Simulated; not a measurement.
# SiNH (singlet): B2PLYP, RKS PBE0, RPA-PBE over a scan of the distance Si1–H3, 6-31G, part 2 of 3

Gaussian basis; 6-31G, all electrons in the functionals, frozen cores in the correlation of double hybrids and RPA. Earlier steps stand in the parts before.

**11. B2PLYP, 4.047 Å**

The input, in.yaml:

```yaml
crystal:
  periodic: [false, false, false]
  atoms:
    - {symbol: Si, position_ang: [0.000000, 0.000000, -0.830022]}
    - {symbol: N, position_ang: [0.000000, 0.000000, -2.386957]}
    - {symbol: H, position_ang: [0.000000, 0.000000, 3.216978]}
basis:
  gaussian: {orbitals: 6-31G}
magnetization: {spin_polarized: true, initial_magnetization: 0}
hamiltonian: {xc: {name: B2PLYP}}
correlation: {electrons: outside_noble_gas}
```

On the command line:

```console
dft run in.yaml --threads 1 --pin off --events-out ev --progress --plain --max-ram 2393MiB
```

Log (excerpt; [...] marks lines left out):

```text
Functional definition: B2PLYP
  name "B2PLYP"
  cite "Grimme, J. Chem. Phys. 124, 034108 (2006) doi:10.1063/1.2148954"
  cite "Becke, Phys. Rev. A 38, 3098 (1988) doi:10.1103/PhysRevA.38.3098"
  cite "Lee, Yang & Parr, Phys. Rev. B 37, 785 (1988) doi:10.1103/PhysRevB.37.785"
[...]
306 factors; integrals over basis functions are off by at most 1.0e-4 eV
[...]
mean field -9368.77228263 eV, -344.2960310046 hartree, gradient 3.4e-6 eV, S^2 1.110319; 6 other end points of the search recorded, 0 dependent functions left out
6 core orbitals not correlated: weight in the atoms' cores, before any rotation towards them, 1.000 or more for the frozen orbitals, at most 0.000 for the correlated occupied ones
reference -9368.77242378 eV, -344.2960361920 hartree; 5, 5 occupied and 13, 13 virtual orbitals, 306 factors
second order -6.22665950 eV of doubles, -0.00000000 eV of singles
Total energy: -9370.45362185 eV, -344.3578190814 hartree
```

It took 2.6 s on 1 thread of Arm Neoverse V1, shared host.

From the report: ⟨S²⟩ of the determinant 1.110 (pure singlet: 0.00). The determinant is far from a pure spin state, so its energy mixes those of several spin states (harmless only where they are near-degenerate, as at dissociation).

From 1.487 Å: +58.4 kcal/mol.

**12. B2PLYP, 4.977 Å**

The input, in.yaml:

```yaml
crystal:
  periodic: [false, false, false]
  atoms:
    - {symbol: Si, position_ang: [0.000000, 0.000000, -1.140022]}
    - {symbol: N, position_ang: [0.000000, 0.000000, -2.696957]}
    - {symbol: H, position_ang: [0.000000, 0.000000, 3.836978]}
basis:
  gaussian: {orbitals: 6-31G}
magnetization: {spin_polarized: true, initial_magnetization: 0}
hamiltonian: {xc: {name: B2PLYP}}
correlation: {electrons: outside_noble_gas}
```

Same command.

Log (excerpt; [...] marks lines left out):

```text
Functional definition: B2PLYP
  name "B2PLYP"
  cite "Grimme, J. Chem. Phys. 124, 034108 (2006) doi:10.1063/1.2148954"
  cite "Becke, Phys. Rev. A 38, 3098 (1988) doi:10.1103/PhysRevA.38.3098"
  cite "Lee, Yang & Parr, Phys. Rev. B 37, 785 (1988) doi:10.1103/PhysRevB.37.785"
[...]
305 factors; integrals over basis functions are off by at most 2.2e-4 eV
[...]
mean field -9368.76529638 eV, -344.2957742646 hartree, gradient 5.1e-6 eV, S^2 1.111461; 6 other end points of the search recorded, 0 dependent functions left out
6 core orbitals not correlated: weight in the atoms' cores, before any rotation towards them, 1.000 or more for the frozen orbitals, at most 0.000 for the correlated occupied ones
reference -9368.76545140 eV, -344.2957799617 hartree; 5, 5 occupied and 13, 13 virtual orbitals, 305 factors
second order -6.22053524 eV of doubles, -0.00000000 eV of singles
Total energy: -9370.44499592 eV, -344.3575020842 hartree
```

Run time: 2.6 s. Hardware: 1 thread of Arm Neoverse V1, shared host.

From the report: ⟨S²⟩ of the determinant 1.111 (pure singlet: 0.00). The determinant is far from a pure spin state, so its energy mixes those of several spin states (harmless only where they are near-degenerate, as at dissociation).

From 1.487 Å: +58.6 kcal/mol.

**13. RKS PBE0, 1.197 Å**

The input, in.yaml:

```yaml
crystal:
  periodic: [false, false, false]
  atoms:
    - {symbol: Si, position_ang: [0.000000, 0.000000, 0.119978]}
    - {symbol: N, position_ang: [0.000000, 0.000000, -1.436957]}
    - {symbol: H, position_ang: [0.000000, 0.000000, 1.316978]}
basis:
  gaussian: {orbitals: 6-31G}
hamiltonian: {xc: {name: PBE0}}
```

Same command.

Log (excerpt; [...] marks lines left out):

```text
Functional definition: PBE0
  name "PBE0"
  cite "Adamo & Barone, J. Chem. Phys. 110, 6158 (1999) doi:10.1063/1.478522"
  cite "Perdew, Burke & Ernzerhof, Phys. Rev. Lett. 77, 3865 (1996) doi:10.1103/PhysRevLett.77.3865"
  parent pbe
[...]
304 factors; integrals over basis functions are off by at most 9.3e-5 eV
[...]
mean field -9371.90764610 eV, -344.4112534869 hartree, gradient 7.2e-7 eV, S^2 0.000000; 0 other end points of the search recorded, 0 dependent functions left out
reference -9371.90766668 eV, -344.4112542434 hartree; 11, 11 occupied and 13, 13 virtual orbitals, 304 factors
Total energy: -9371.90766668 eV, -344.4112542434 hartree
```

Wall time 0.39 s (1 thread of Arm Neoverse V1, shared host).

**14. RKS PBE0, 1.362 Å**

The input, in.yaml:

```yaml
crystal:
  periodic: [false, false, false]
  atoms:
    - {symbol: Si, position_ang: [0.000000, 0.000000, 0.064978]}
    - {symbol: N, position_ang: [0.000000, 0.000000, -1.491957]}
    - {symbol: H, position_ang: [0.000000, 0.000000, 1.426978]}
basis:
  gaussian: {orbitals: 6-31G}
hamiltonian: {xc: {name: PBE0}}
```

Same command.

Log (excerpt; [...] marks lines left out):

```text
Functional definition: PBE0
  name "PBE0"
  cite "Adamo & Barone, J. Chem. Phys. 110, 6158 (1999) doi:10.1063/1.478522"
  cite "Perdew, Burke & Ernzerhof, Phys. Rev. Lett. 77, 3865 (1996) doi:10.1103/PhysRevLett.77.3865"
  parent pbe
[...]
305 factors; integrals over basis functions are off by at most 1.3e-4 eV
[...]
mean field -9372.95336927 eV, -344.4496831048 hartree, gradient 7.1e-7 eV, S^2 0.000000; 0 other end points of the search recorded, 0 dependent functions left out
reference -9372.95338933 eV, -344.4496838419 hartree; 11, 11 occupied and 13, 13 virtual orbitals, 305 factors
Total energy: -9372.95338933 eV, -344.4496838419 hartree
```

Run time: 0.39 s. Hardware: 1 thread of Arm Neoverse V1, shared host.

**15. RKS PBE0, 1.487 Å**

The input, in.yaml:

```yaml
crystal:
  periodic: [false, false, false]
  atoms:
    - {symbol: Si, position_ang: [0.000000, 0.000000, 0.023261]}
    - {symbol: N, position_ang: [0.000000, 0.000000, -1.533674]}
    - {symbol: H, position_ang: [0.000000, 0.000000, 1.510413]}
basis:
  gaussian: {orbitals: 6-31G}
hamiltonian: {xc: {name: PBE0}}
```

Same command.

Log (excerpt; [...] marks lines left out):

```text
Functional definition: PBE0
  name "PBE0"
  cite "Adamo & Barone, J. Chem. Phys. 110, 6158 (1999) doi:10.1063/1.478522"
  cite "Perdew, Burke & Ernzerhof, Phys. Rev. Lett. 77, 3865 (1996) doi:10.1103/PhysRevLett.77.3865"
  parent pbe
[...]
305 factors; integrals over basis functions are off by at most 1.5e-4 eV
[...]
mean field -9373.13466963 eV, -344.4563457699 hartree, gradient 2.1e-6 eV, S^2 0.000000; 0 other end points of the search recorded, 0 dependent functions left out
reference -9373.13468936 eV, -344.4563464950 hartree; 11, 11 occupied and 13, 13 virtual orbitals, 305 factors
Total energy: -9373.13468936 eV, -344.4563464950 hartree
```

Run time: 0.39 s. Hardware: 1 thread of Arm Neoverse V1, shared host.

**16. RKS PBE0, 1.624 Å**

The input, in.yaml:

```yaml
crystal:
  periodic: [false, false, false]
  atoms:
    - {symbol: Si, position_ang: [0.000000, 0.000000, -0.022355]}
    - {symbol: N, position_ang: [0.000000, 0.000000, -1.579290]}
    - {symbol: H, position_ang: [0.000000, 0.000000, 1.601645]}
basis:
  gaussian: {orbitals: 6-31G}
hamiltonian: {xc: {name: PBE0}}
```

The command is unchanged.

Log (excerpt; [...] marks lines left out):

```text
Functional definition: PBE0
  name "PBE0"
  cite "Adamo & Barone, J. Chem. Phys. 110, 6158 (1999) doi:10.1063/1.478522"
  cite "Perdew, Burke & Ernzerhof, Phys. Rev. Lett. 77, 3865 (1996) doi:10.1103/PhysRevLett.77.3865"
  parent pbe
[...]
305 factors; integrals over basis functions are off by at most 1.6e-4 eV
[...]
mean field -9373.00769872 eV, -344.4516796753 hartree, gradient 2.2e-6 eV, S^2 0.000000; 0 other end points of the search recorded, 0 dependent functions left out
reference -9373.00771881 eV, -344.4516804136 hartree; 11, 11 occupied and 13, 13 virtual orbitals, 305 factors
Total energy: -9373.00771881 eV, -344.4516804136 hartree
```

Wall time 0.39 s (1 thread of Arm Neoverse V1, shared host).

From 1.487 Å: +2.9 kcal/mol.

**17. RKS PBE0, 1.779 Å**

The input, in.yaml:

```yaml
crystal:
  periodic: [false, false, false]
  atoms:
    - {symbol: Si, position_ang: [0.000000, 0.000000, -0.074022]}
    - {symbol: N, position_ang: [0.000000, 0.000000, -1.630957]}
    - {symbol: H, position_ang: [0.000000, 0.000000, 1.704978]}
basis:
  gaussian: {orbitals: 6-31G}
hamiltonian: {xc: {name: PBE0}}
```

Same command.

Log (excerpt; [...] marks lines left out):

```text
Functional definition: PBE0
  name "PBE0"
  cite "Adamo & Barone, J. Chem. Phys. 110, 6158 (1999) doi:10.1063/1.478522"
  cite "Perdew, Burke & Ernzerhof, Phys. Rev. Lett. 77, 3865 (1996) doi:10.1103/PhysRevLett.77.3865"
  parent pbe
[...]
305 factors; integrals over basis functions are off by at most 1.5e-4 eV
[...]
mean field -9372.65044821 eV, -344.4385509609 hartree, gradient 1.0e-6 eV, S^2 0.000000; 0 other end points of the search recorded, 0 dependent functions left out
reference -9372.65046870 eV, -344.4385517141 hartree; 11, 11 occupied and 13, 13 virtual orbitals, 305 factors
Total energy: -9372.65046870 eV, -344.4385517141 hartree
```

Run time: 0.39 s. Hardware: 1 thread of Arm Neoverse V1, shared host.

From 1.487 Å: +11.2 kcal/mol.

**18. RKS PBE0, 2.101 Å**

The input, in.yaml:

```yaml
crystal:
  periodic: [false, false, false]
  atoms:
    - {symbol: Si, position_ang: [0.000000, 0.000000, -0.181355]}
    - {symbol: N, position_ang: [0.000000, 0.000000, -1.738290]}
    - {symbol: H, position_ang: [0.000000, 0.000000, 1.919645]}
basis:
  gaussian: {orbitals: 6-31G}
hamiltonian: {xc: {name: PBE0}}
```

Launched as before.

Log (excerpt; [...] marks lines left out):

```text
Functional definition: PBE0
  name "PBE0"
  cite "Adamo & Barone, J. Chem. Phys. 110, 6158 (1999) doi:10.1063/1.478522"
  cite "Perdew, Burke & Ernzerhof, Phys. Rev. Lett. 77, 3865 (1996) doi:10.1103/PhysRevLett.77.3865"
  parent pbe
[...]
305 factors; integrals over basis functions are off by at most 1.6e-4 eV
[...]
mean field -9371.68121481 eV, -344.4029322905 hartree, gradient 5.6e-6 eV, S^2 0.000000; 0 other end points of the search recorded, 0 dependent functions left out
reference -9371.68123497 eV, -344.4029330314 hartree; 11, 11 occupied and 13, 13 virtual orbitals, 305 factors
Total energy: -9371.68123497 eV, -344.4029330314 hartree
```

Wall time 0.39 s (1 thread of Arm Neoverse V1, shared host).

From 1.487 Å: +33.5 kcal/mol.

**19. RKS PBE0, 2.424 Å**

The input, in.yaml:

```yaml
crystal:
  periodic: [false, false, false]
  atoms:
    - {symbol: Si, position_ang: [0.000000, 0.000000, -0.289022]}
    - {symbol: N, position_ang: [0.000000, 0.000000, -1.845957]}
    - {symbol: H, position_ang: [0.000000, 0.000000, 2.134978]}
basis:
  gaussian: {orbitals: 6-31G}
hamiltonian: {xc: {name: PBE0}}
```

Launched as before.

Log (excerpt; [...] marks lines left out):

```text
Functional definition: PBE0
  name "PBE0"
  cite "Adamo & Barone, J. Chem. Phys. 110, 6158 (1999) doi:10.1063/1.478522"
  cite "Perdew, Burke & Ernzerhof, Phys. Rev. Lett. 77, 3865 (1996) doi:10.1103/PhysRevLett.77.3865"
  parent pbe
[...]
305 factors; integrals over basis functions are off by at most 1.1e-4 eV
[...]
mean field -9370.75376929 eV, -344.3688492963 hartree, gradient 7.4e-6 eV, S^2 0.000000; 0 other end points of the search recorded, 0 dependent functions left out
reference -9370.75378985 eV, -344.3688500518 hartree; 11, 11 occupied and 13, 13 virtual orbitals, 305 factors
Total energy: -9370.75378985 eV, -344.3688500518 hartree
```

Wall time 0.39 s (1 thread of Arm Neoverse V1, shared host).

From 1.487 Å: +54.9 kcal/mol.

**20. RKS PBE0, 2.729 Å**

The input, in.yaml:

```yaml
crystal:
  periodic: [false, false, false]
  atoms:
    - {symbol: Si, position_ang: [0.000000, 0.000000, -0.390688]}
    - {symbol: N, position_ang: [0.000000, 0.000000, -1.947623]}
    - {symbol: H, position_ang: [0.000000, 0.000000, 2.338312]}
basis:
  gaussian: {orbitals: 6-31G}
hamiltonian: {xc: {name: PBE0}}
```

The command is unchanged.

Log (excerpt; [...] marks lines left out):

```text
Functional definition: PBE0
  name "PBE0"
  cite "Adamo & Barone, J. Chem. Phys. 110, 6158 (1999) doi:10.1063/1.478522"
  cite "Perdew, Burke & Ernzerhof, Phys. Rev. Lett. 77, 3865 (1996) doi:10.1103/PhysRevLett.77.3865"
  parent pbe
[...]
305 factors; integrals over basis functions are off by at most 1.0e-4 eV
[...]
mean field -9370.02996790 eV, -344.3422500860 hartree, gradient 6.6e-6 eV, S^2 0.000000; 0 other end points of the search recorded, 0 dependent functions left out
reference -9370.02998842 eV, -344.3422508400 hartree; 11, 11 occupied and 13, 13 virtual orbitals, 305 factors
Total energy: -9370.02998842 eV, -344.3422508400 hartree
```

Run time: 0.39 s. Hardware: 1 thread of Arm Neoverse V1, shared host.

From 1.487 Å: +71.6 kcal/mol.

**21. RKS PBE0, 3.199 Å**

The input, in.yaml:

```yaml
crystal:
  periodic: [false, false, false]
  atoms:
    - {symbol: Si, position_ang: [0.000000, 0.000000, -0.547355]}
    - {symbol: N, position_ang: [0.000000, 0.000000, -2.104290]}
    - {symbol: H, position_ang: [0.000000, 0.000000, 2.651645]}
basis:
  gaussian: {orbitals: 6-31G}
hamiltonian: {xc: {name: PBE0}}
```

Launched as before.

Log (excerpt; [...] marks lines left out):

```text
Functional definition: PBE0
  name "PBE0"
  cite "Adamo & Barone, J. Chem. Phys. 110, 6158 (1999) doi:10.1063/1.478522"
  cite "Perdew, Burke & Ernzerhof, Phys. Rev. Lett. 77, 3865 (1996) doi:10.1103/PhysRevLett.77.3865"
  parent pbe
[...]
305 factors; integrals over basis functions are off by at most 1.6e-4 eV
[...]
mean field -9369.21176784 eV, -344.3121817883 hartree, gradient 2.1e-6 eV, S^2 0.000000; 0 other end points of the search recorded, 0 dependent functions left out
reference -9369.21178945 eV, -344.3121825824 hartree; 11, 11 occupied and 13, 13 virtual orbitals, 305 factors
Total energy: -9369.21178945 eV, -344.3121825824 hartree
```

Run time: 0.39 s. Hardware: 1 thread of Arm Neoverse V1, shared host.

From 1.487 Å: +90.5 kcal/mol.

**22. RKS PBE0, 4.047 Å**

The input, in.yaml:

```yaml
crystal:
  periodic: [false, false, false]
  atoms:
    - {symbol: Si, position_ang: [0.000000, 0.000000, -0.830022]}
    - {symbol: N, position_ang: [0.000000, 0.000000, -2.386957]}
    - {symbol: H, position_ang: [0.000000, 0.000000, 3.216978]}
basis:
  gaussian: {orbitals: 6-31G}
hamiltonian: {xc: {name: PBE0}}
```

Launched as before.

Log (excerpt; [...] marks lines left out):

```text
Functional definition: PBE0
  name "PBE0"
  cite "Adamo & Barone, J. Chem. Phys. 110, 6158 (1999) doi:10.1063/1.478522"
  cite "Perdew, Burke & Ernzerhof, Phys. Rev. Lett. 77, 3865 (1996) doi:10.1103/PhysRevLett.77.3865"
  parent pbe
[...]
306 factors; integrals over basis functions are off by at most 1.0e-4 eV
[...]
mean field -9368.41137065 eV, -344.2827677339 hartree, gradient 2.4e-6 eV, S^2 0.000000; 1 other end points of the search recorded, 0 dependent functions left out
reference -9368.41139320 eV, -344.2827685629 hartree; 11, 11 occupied and 13, 13 virtual orbitals, 306 factors
Total energy: -9368.41139320 eV, -344.2827685629 hartree
```

It took 0.48 s on 1 thread of Arm Neoverse V1, shared host.

From 1.487 Å: +108.9 kcal/mol.

**23. RKS PBE0, 4.977 Å**

The input, in.yaml:

```yaml
crystal:
  periodic: [false, false, false]
  atoms:
    - {symbol: Si, position_ang: [0.000000, 0.000000, -1.140022]}
    - {symbol: N, position_ang: [0.000000, 0.000000, -2.696957]}
    - {symbol: H, position_ang: [0.000000, 0.000000, 3.836978]}
basis:
  gaussian: {orbitals: 6-31G}
hamiltonian: {xc: {name: PBE0}}
```

Same command.

Log (excerpt; [...] marks lines left out):

```text
Functional definition: PBE0
  name "PBE0"
  cite "Adamo & Barone, J. Chem. Phys. 110, 6158 (1999) doi:10.1063/1.478522"
  cite "Perdew, Burke & Ernzerhof, Phys. Rev. Lett. 77, 3865 (1996) doi:10.1103/PhysRevLett.77.3865"
  parent pbe
[...]
305 factors; integrals over basis functions are off by at most 2.2e-4 eV
[...]
mean field -9368.07960530 eV, -344.2705755822 hartree, gradient 7.4e-6 eV, S^2 0.000000; 1 other end points of the search recorded, 0 dependent functions left out
reference -9368.07962931 eV, -344.2705764647 hartree; 11, 11 occupied and 13, 13 virtual orbitals, 305 factors
Total energy: -9368.07962931 eV, -344.2705764647 hartree
```

Run time: 0.48 s. Hardware: 1 thread of Arm Neoverse V1, shared host.

From 1.487 Å: +116.6 kcal/mol.

**24. RPA-PBE, 1.197 Å**

The input, in.yaml:

```yaml
crystal:
  periodic: [false, false, false]
  atoms:
    - {symbol: Si, position_ang: [0.000000, 0.000000, 0.119978]}
    - {symbol: N, position_ang: [0.000000, 0.000000, -1.436957]}
    - {symbol: H, position_ang: [0.000000, 0.000000, 1.316978]}
basis:
  gaussian: {orbitals: 6-31G}
magnetization: {spin_polarized: true, initial_magnetization: 0}
hamiltonian: {xc: {name: PBE}}
correlation: {method: rpa, electrons: outside_noble_gas}
```

The command is unchanged.

Log (excerpt; [...] marks lines left out):

```text
Functional definition: PBE
  name "PBE"
  cite "Perdew, Burke & Ernzerhof, Phys. Rev. Lett. 77, 3865 (1996) doi:10.1103/PhysRevLett.77.3865"
  parent pbe
[...]
304 factors; integrals over basis functions are off by at most 9.3e-5 eV
[...]
mean field -9371.70752127 eV, -344.4038990352 hartree, gradient 2.8e-6 eV, S^2 0.000000; 0 other end points of the search recorded, 0 dependent functions left out
6 core orbitals not correlated: weight in the atoms' cores, before any rotation towards them, 1.000 or more for the frozen orbitals, at most 0.000 for the correlated occupied ones
reference -9351.43998032 eV, -343.6590806431 hartree; 5, 5 occupied and 13, 13 virtual orbitals, 304 factors
Total energy: -9359.88211674 eV, -343.9693234343 hartree
```

Wall time 0.75 s (1 thread of Arm Neoverse V1, shared host).

From the report: ⟨S²⟩ of the determinant 0.000 (pure singlet: 0.00).

(Part 2 of 3 ends here.)
